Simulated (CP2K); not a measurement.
# C3H4 (propyne): PM3

Aim: the vertical ionisation energy of C3H4 (propyne) at PM3, from 2 runs. 

Program for the calculation: CP2K 2026.2.

8 further runs of the same task are left out: 4 that didn't finish, 4 set aside as unsound or not needed.

**Experimental background.**

From NIST CCCBDB, for the gas: dipole moment 0.78 D.

The runs below are set against these values where they give the same quantity.

**1. The structure to begin with**

C3H4 has 7 atoms, charge 0, and is taken as a singlet. As SMILES, `C#CC`. The shape is that of a PBE0-D4/def2-TZVP optimisation.

Bond lengths: C1–C2 1.200 Å, C2–C3 1.449 Å, C1–H4 1.064 Å, C3–H5 1.093 Å, C3–H6 1.093 Å, C3–H7 1.093 Å. Angles: C1–C2–C3 180.0°, C2–C1–H4 180.0°, C2–C3–H5 110.9°, C2–C3–H6 110.9°, C2–C3–H7 110.9°, H5–C3–H6 108.0°, H5–C3–H7 108.0°, H6–C3–H7 108.0°.

**2. A single-point energy at PM3**

Input file run.inp:

```
&GLOBAL
 PROJECT_NAME run
 RUN_TYPE ENERGY
 PRINT_LEVEL MEDIUM
&END GLOBAL
&FORCE_EVAL
 METHOD Quickstep
 &DFT
  &QS
   METHOD PM3
   EPS_DEFAULT 1.0E-10
   &SE
    &COULOMB
     CUTOFF [angstrom] 50
     RC_RANGE [angstrom] 0
    &END COULOMB
    &EXCHANGE
     CUTOFF [angstrom] 50
     RC_RANGE [angstrom] 0
    &END EXCHANGE
   &END SE
  &END QS
  &POISSON
   PERIODIC NONE
   POISSON_SOLVER ANALYTIC
  &END POISSON
  &SCF
   SCF_GUESS ATOMIC
   EPS_SCF 1.0E-06
   MAX_SCF 150
   ADDED_MOS 8
   &DIAGONALIZATION
    ALGORITHM STANDARD
   &END DIAGONALIZATION
   &MIXING
    METHOD DIRECT_P_MIXING
    ALPHA 0.4
   &END MIXING
  &END SCF
  &PRINT
   &MOMENTS
    PERIODIC F
    REFERENCE COM
    MAX_MOMENT 1
   &END MOMENTS
   &MO ON
    ENERGIES T
    OCCUPATION_NUMBERS T
    NDIGITS 6
    &EACH
     QS_SCF 0
    &END EACH
    ADD_LAST NUMERIC
   &END MO
   &HIRSHFELD OFF
   &END HIRSHFELD
  &END PRINT
 &END DFT
 &SUBSYS
  &CELL
   ABC 19.7 18.2 18.6
   PERIODIC NONE
  &END CELL
  &COORD
   C      8.862555     8.426225     8.473130
   C      9.813415     8.898805     9.031980
   C     10.961875     9.469585     9.707270
   H      8.019485     8.007325     7.977370
   H     11.470975    10.192675     9.065740
   H     10.659415     9.983615    10.622630
   H     11.680515     8.692335     9.977510
  &END COORD
 &END SUBSYS
&END FORCE_EVAL
```

The run is started by

```console
$ OMP_NUM_THREADS=1 cp2k.psmp -i run.inp > run.out 2>&1
```

What it wrote:

```text
CP2K| version string:                                       CP2K version 2026.2
[...]
 GLOBAL| Method name                                                        CP2K
[...]
 GLOBAL| Run type                                                         ENERGY
[...]
                             - Atoms:                                          7
[...]
                             - Spherical basis functions:                     16
[...]
 Number of electrons:                                                         16
[...]
     1 P_Mix/Diag. 0.40E+00    0.0     0.73370501       -10.3848839463 -1.04E+01
[...]
    14 DIIS/Diag.  0.21E-06    0.0     0.00000036       -15.2691920285 -6.02E-12
  *** SCF run converged in    14 steps ***
  Core-core repulsion energy [eV]:                            699.94024536947677
  Core Hamiltonian energy [eV]:                              -618.96985516875498
  Two-electron integral energy [eV]:                         -992.93247133639090
  Electronic energy [eV]:                                   -1115.43609083695037
  Total energy [eV]:                                         -415.49584546747360
  Atomic reference energy [eV]:                               417.25193407930448
  Heat of formation [kcal/mol]:                                40.49636863869860
[...]
 SE_DIPOLE| Moment [Debye]         -0.29210810      -0.14528727      -0.17167105
 SE_DIPOLE| Derivative [a.u.]       0.00000000       0.00000000       0.00000000
 ENERGY| Total FORCE_EVAL ( QS ) energy [hartree]            -15.269192028518031
[...]
```

Run time: 0.26 s. Hardware: 1 thread of Arm Neoverse V1, shared host.

**3. The doublet cation at the same level**

Input file mol.inp:

```
&GLOBAL
    PROJECT_NAME mol
    RUN_TYPE ENERGY
    PRINT_LEVEL MEDIUM
&END

&FORCE_EVAL
    METHOD Quickstep
    &DFT
        CHARGE 1
        MULTIPLICITY 2
        LSD T
        &QS
            METHOD PM3
            EPS_DEFAULT 1.0E-10
            &SE
                &COULOMB
                    CUTOFF [angstrom] 50
                    RC_RANGE [angstrom] 0
                &END
                &EXCHANGE
                    CUTOFF [angstrom] 50
                    RC_RANGE [angstrom] 0
                &END
            &END
        &END
        &POISSON
            PERIODIC NONE
            POISSON_SOLVER ANALYTIC
        &END
        &SCF
            SCF_GUESS ATOMIC
            EPS_SCF 1.0E-06
            MAX_SCF 150
            ADDED_MOS 8
            &DIAGONALIZATION
                ALGORITHM STANDARD
            &END
            &MIXING
                METHOD DIRECT_P_MIXING
                ALPHA 0.4
            &END
        &END
        &PRINT
            &MOMENTS
                PERIODIC F
                REFERENCE COM
                MAX_MOMENT 1
            &END
            &MO ON
                ENERGIES T
                OCCUPATION_NUMBERS T
                NDIGITS 6
                &EACH
                    QS_SCF 0
                &END
                ADD_LAST NUMERIC
            &END
            &HIRSHFELD OFF
            &END
        &END
    &END
    &SUBSYS
        &CELL
            ABC 19.7 18.2 18.6
            PERIODIC NONE
        &END
        &COORD
            C      8.862555     8.426225     8.473130
            C      9.813415     8.898805     9.031980
            C     10.961875     9.469585     9.707270
            H      8.019485     8.007325     7.977370
            H     11.470975    10.192675     9.065740
            H     10.659415     9.983615    10.622630
            H     11.680515     8.692335     9.977510
        &END
    &END
&END
```

The run is started by

```console
$ OMP_NUM_THREADS=1 cp2k.psmp mol.inp > mol.out
```

What it wrote:

```text
CP2K| version string:                                       CP2K version 2026.2
[...]
 GLOBAL| Method name                                                        CP2K
[...]
 GLOBAL| Run type                                                         ENERGY
[...]
                             - Atoms:                                          7
[...]
                             - Spherical basis functions:                     16
[...]
 Number of electrons:                                                          8
[...]
     1 P_Mix/Diag. 0.40E+00    0.0     0.36457141        -9.9877713249 -9.99E+00
[...]
    23 DIIS/Diag.  0.18E-06    0.0     0.00000094       -14.8757586662 -5.45E-12
  *** SCF run converged in    23 steps ***
  Core-core repulsion energy [eV]:                            699.94024536947677
  Core Hamiltonian energy [eV]:                              -589.08140382996362
  Two-electron integral energy [eV]:                        -1031.29764152345160
  Electronic energy [eV]:                                   -1104.73022459168942
  Total energy [eV]:                                         -404.78997922221254
  Atomic reference energy [eV]:                               417.25193407930448
  Heat of formation [kcal/mol]:                               287.37952882996103
[...]
 SE_DIPOLE| Moment [Debye]          0.98694489       0.26716548       0.37459278
 SE_DIPOLE| Derivative [a.u.]       0.00000000       0.00000000       0.00000000
 ENERGY| Total FORCE_EVAL ( QS ) energy [hartree]            -14.875758666154081
[...]
```

It took 0.3 s on 1 thread of Arm Neoverse V1, shared host.

**4. Summary of results**

At PM3:

| quantity | value |
| --- | --- |
| singlet C3H4: total energy | -15.26919 Eh |
| singlet C3H4: dipole moment | 0.37 D |
| singlet C3H4: HOMO energy | -10.87 eV |
| singlet C3H4: LUMO energy | 1.89 eV |
| singlet C3H4: HOMO–LUMO gap | 12.76 eV |
| singlet C3H4: heat of formation | 40.5 kcal/mol |
| doublet cation: total energy | -14.87576 Eh |
| doublet cation: HOMO energy (highest over α and β) | -17.59 eV |
| doublet cation: LUMO energy (lowest over α and β) | -10.54 eV |
| doublet cation: heat of formation | 287.4 kcal/mol |
| vertical ionisation energy (to the doublet cation) | 10.706 eV |

**Reading.** The vertical ionisation energy comes to 10.71 eV (247 kcal/mol). Experiment gives 0.78 D for the dipole moment (NIST CCCBDB), so the computed value is 0.41 D (53 %) too low.
